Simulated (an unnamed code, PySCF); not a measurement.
Enthalpy of formation at 298 K: 9 cases among unsaturated hydrocarbons, in kcal/mol, species as SMILES. Set-up: non-relativistic; UHF or UKS for open shells; LANL2DZ all-electron up to Ne; 6-31G* and kin with 6d, 5d where marked; spin-orbit terms left out; no dispersion term unless named. Ab initio and DFT rows: single points at B3LYP-D3(BJ) geometries (unnamed code), with unscaled harmonic terms from B3LYP/6-31G* (unnamed code) at its own minima, enthalpies of formation by atomisation with measured atoms. The Hartree-Fock reference of C#CC#C, C=CC=C is unstable towards a lower, spin-broken solution.

Measured values: Active Thermochemical Tables 1.112 (ions: stationary electron), as tabulated in the package chemicals; G2/97 table in ASE (Curtiss et al.); they hold spin-orbit and core effects, anharmonicity and other conformers. For CC#CC (enthalpy of formation at 298 K) the tabulated value and RI-MP2/CBS(cc-pVTZ,cc-pVQZ)+[CCSD(T)-MP2]/cc-pVTZ (unnamed code) part by 3.4 kcal/mol: another conformer or state, missing terms or a fault of the table's entry are possible. For C1=CCC1 (enthalpy of formation at 298 K) the tabulated value and RI-MP2/CBS(cc-pVTZ,cc-pVQZ)+[CCSD(T)-MP2]/cc-pVTZ (unnamed code) part by 3.5 kcal/mol: another conformer or state, missing terms or a fault of the table's entry are possible.

| species | atoms | measured | error of HF/6-31G* (unnamed code) | error of HF/LANL2DZ (unnamed code) | error of M06-2X/6-31G* (5d) (PySCF) | error of PBE0/def2-TZVPD (unnamed code) | error of wB97M-V/def2-TZVPD (unnamed code) |
|---|---|---|---|---|---|---|---|
| C#C (C2H2) | 4 | 54.6 | 117.0 | 134.0 | 4.9 | 1.4 | 1.5 |
| C=C (C2H4) [ethene] | 6 | 12.6 | 139.3 | 156.2 | 3.0 | 0.8 | 1.0 |
| C#CC#C | 6 | 110.0 | 210.2 | 245.6 | 2.8 | -5.9 | 2.5 |
| C=C=C [propa-1,2-diene] | 7 | 45.4 | 186.1 | 213.3 | 0.7 | -4.8 | -0.7 |
| C=CC=C | 10 | 26.3 | 256.6 | 292.4 | 2.5 | -3.7 | 1.8 |
| CC#CC [but-2-yne] | 10 | 34.8 | 254.9 | 291.5 | 0.1 | -3.9 | 1.3 |
| C=C1CC1 | 10 | 47.9 | 254.9 | 296.7 | -5.6 | -10.6 | -3.2 |
| C1=CCC1 | 10 | 37.5 | 258.2 | 300.6 | -0.6 | -6.0 | 0.7 |
| C=C(C)C | 12 | -4.2 | 281.0 | 317.5 | 0.4 | -1.3 | 1.4 |

```
level                        cases  mean signed error  mean absolute error  median absolute error  largest absolute error
---------------------------  -----  -----------------  -------------------  ---------------------  ----------------------
HF/6-31G* (unnamed code)               9             217.58               217.58                 254.90                   281.0
HF/LANL2DZ (unnamed code)              9             249.76               249.76                 291.50                   317.5
M06-2X/6-31G* (5d) (PySCF)       9               0.91                 2.29                   2.50                     5.6
PBE0/def2-TZVPD (unnamed code)         9              -3.78                 4.27                   3.90                    10.6
wB97M-V/def2-TZVPD (unnamed code)      9               0.70                 1.57                   1.40                     3.2
```

HF/6-31G* lies above in 9 of 9 cases and within 2 kcal/mol in 0; mean signed error 217.58 kcal/mol, mean absolute 217.58 kcal/mol (163.15 over the 4 cases of up to 7 atoms, 261.12 over the larger). These figures hold for the species listed. A straight line through its errors against the number of atoms has a slope of 20.85 kcal/mol an atom.

How the rows were picked: cases drawn at random among the computed members of the class that have a tabulated value. The batch they came from held 13 cases of this property in the class: 13 with a tabulated value, 0 with clean coupled cluster alone, 0 with neither, which enter no statistics. The levels are drawn from those run on every case listed, the commonest habits more often. No case is left out for the size of its miss. Left out are saddle points of the reference geometry, anions that the best level run finds unbound, excited spin states, species near biochemistry, 298 K rows of species without real B3LYP wavenumbers, cases with under five habitual levels, runs that failed or that the program found above a lower state of the same kind, table entries that another table contradicts, and a share of species set aside by lot.
